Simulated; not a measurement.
Lattice thermal conductivity of CaO in the rock salt structure

Method: a three-phonon Boltzmann calculation with natural isotopes; PBEsol functional, plane-wave PAW; third-order constants from a 128-atom supercell out to 5.0 Å, harmonic mesh 8×8×8, k mesh 8×8×8, scattering mesh 19×19×19.

| T (K) | κ (W/m/K) | κ, relaxation time | coherences (mean) |
|---|---|---|---|
| 150 | 56 | 52 | 0.059 |
| 200 | 40 | 38 | 0.090 |
| 250 | 32 | 30 | 0.12 |
| 300 | 26 | 25 | 0.14 |
| 400 | 20 | 19 | 0.17 |
| 500 | 16 | 15 | 0.19 |
| 600 | 13 | 12 | 0.21 |
| 800 | 10.0 | 9.5 | 0.25 |
| 1000 | 8.1 | 7.7 | 0.28 |

```yaml
mean free path below which half of κ is carried at 300 K: 27 nm
highest_phonon_frequency: 16.5 THz
exponent n of κ ∝ T⁻ⁿ above 300 K: 0.97
```

Computed at 300 K against measurement: lattice thermal conductivity 26 computed, 27 measured W/(m K) (-3 %; Cormac Toher, Corey Oses, Jose J. Plata et al., Physical Review Materials (2017), arXiv:1611.05714).  

Four-phonon, boundary and defect scattering are left out; adding them would lower the computed value.

The crystal is held in this phase throughout; melting and phase transitions are not modelled.
